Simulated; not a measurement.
Lattice thermal conductivity (direction average) of AlSb in the zinc blende structure from a three-phonon Boltzmann calculation with natural isotopes, DFT at the PBE level; third-order constants from a 54-atom supercell out to 5.7 Å, harmonic mesh 6×6×6, k mesh 6×6×6, scattering mesh 15×15×15. Dynamical quadrupoles are not included, which affects long acoustic waves in this non-centrosymmetric crystal.

| T (K) | κ (W/m/K) |
|---|---|
| 200 | 123 |
| 250 | 105 |
| 300 | 92.5 |
| 400 | 74.4 |
| 500 | 62.3 |
| 600 | 53.6 |
| 800 | 41.9 |
| 1000 | ? |

Problem. Fit a power law y = A x^b to κ (y) against T (x) over the rows shown, predict the withheld row, and say how far to trust it.

Solution. With u = ln x and v = ln y, the means are 5.973 and 4.307, Σ(u−ū)(v−v̄) = -1.144 and Σ(u−ū)² = 1.476, so the slope is -0.775 and the intercept 8.935. The largest residual of the fit is 2.2. At x = 1000 it predicts 36.0; the computed value is 34.5, so the extrapolation misses by +1.5 (+4.3 %). The form of the fit is imposed, not derived, and one withheld row is a single test of it.

Computed at 300 K against measurement: lattice thermal conductivity 93 computed, 56 measured W/(m K) (+65 %; Cormac Toher, Corey Oses, Jose J. Plata et al., Physical Review Materials (2017), arXiv:1611.05714).  

Four-phonon, boundary and defect scattering are left out; adding them would lower the computed value.

The crystal is held in this phase throughout; melting and phase transitions are not modelled.
